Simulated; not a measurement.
Computed properties of Nb₃Sn

Nb3Sn:
Space group Pm-3n (No. 223); a = 5.258 Å, b = 5.258 Å, c = 5.258 Å, α = 90.00°, β = 90.00°, γ = 90.00°

```csv
atom,site,symmetry,x,y,z
Nb,6c,-4m.2,0.0000,0.5000,0.2500
Sn,2a,m-3.,0.0000,0.0000,0.0000
```

Space group Pm-3n (No. 223), A15 (Cr3Si type); conventional cell a = b = c = 5.258 Å, α = β = γ = 90.00°.

Method: PBEsol (plane waves, PAW). The cell and atoms are relaxed at this level. Other levels are named where they apply.

Cell and energy:

```
Quantity                                                      Result
-----------------------------------------------------  -------------
Volume per atom                                             18.17 Å³
Density                                                   9.08 g/cm³
Formation energy from the elements (no fitted shifts)  -0.21 eV/atom
```

Electronic structure:

```
Quantity                                                                   Result
------------------------------------  -------------------------------------------
Electronic character                                            metallic (no gap)
Density of states at the Fermi level  2.1 states/eV per atom (mean over ±0.08 eV)
Gap with spin–orbit coupling                                      none (metallic)
```

Mechanics:

```
Property                                                                      Result
--------------------------------------------  --------------------------------------
Bulk modulus (Birch–Murnaghan fit)                                           176 GPa
Pressure derivative B′                                                           4.2
Elastic constants (relaxed ions, GPa)               C11 = 272, C12 = 129, C44 = 33.7
Mechanical stability                          stable (all eigenvalues of C positive)
Hill bulk and shear moduli                                          177 and 45.7 GPa
Young's modulus                                                              126 GPa
Poisson's ratio                                                                 0.38
Debye temperature from the elastic constants                                   287 K
```

Phonons:

```
Quantity                                       Result
-----------------------------  ----------------------
Highest zone-centre frequency               209 cm^-1
Zone-centre stability          no imaginary mode at Γ
```

Measured values beside these (the calculation is for a static lattice, so differences also hold thermal and zero-point effects unless the basis says static lattice):

| quantity | measured | PBEsol | basis and source |
|---|---|---|---|
| a (Å) | 5.289 | 5.258 | temperature not stated; as given in arXiv:2406.00817 |
| B₀ (GPa) | 165 | 176 | 0 K or low temperature; 4 K; as given in Z. W. Lu, Barry M. Klein, Physical Review Letters (1997), arXiv:cond-mat/9704251 |
| K_Hill (GPa) | 160 | 177 | room temperature; 300 K; as given in Z. W. Lu, Barry M. Klein, Physical Review Letters (1997), arXiv:cond-mat/9704251 |
| C44 (GPa) | 39.6 | 33.7 | room temperature; 300 K; as given in Z. W. Lu, Barry M. Klein, Physical Review Letters (1997), arXiv:cond-mat/9704251 |
| ΔH_f (eV/atom) | -0.16 | -0.21 | room temperature; 298 K; as given in Amanda Wang, Ryan Kingsbury, Matthew McDermott et al., Scientific Reports (2021), doi:10.1038/s41598-021-94550-5 |

The cell was relaxed with PBEsol under the symmetry of its start. No spin polarisation was allowed. As this level gives no gap, shear constants depend on the k-mesh and smearing (Fermi–Dirac, 0.1 eV here). As this level gives no gap, phonon frequencies hold no LO–TO term and depend on the k-mesh and smearing (Fermi–Dirac, 0.1 eV here). The references are the lowest solids computed at this level, not always the standard phases. Spin–orbit coupling is left out wherever it is not named.

Potentials: the earlier of the program's two PAW sets. The files were generated under PBE; for other functionals the program regenerates the frozen cores, and for LDA and PBEsol the local potential too.
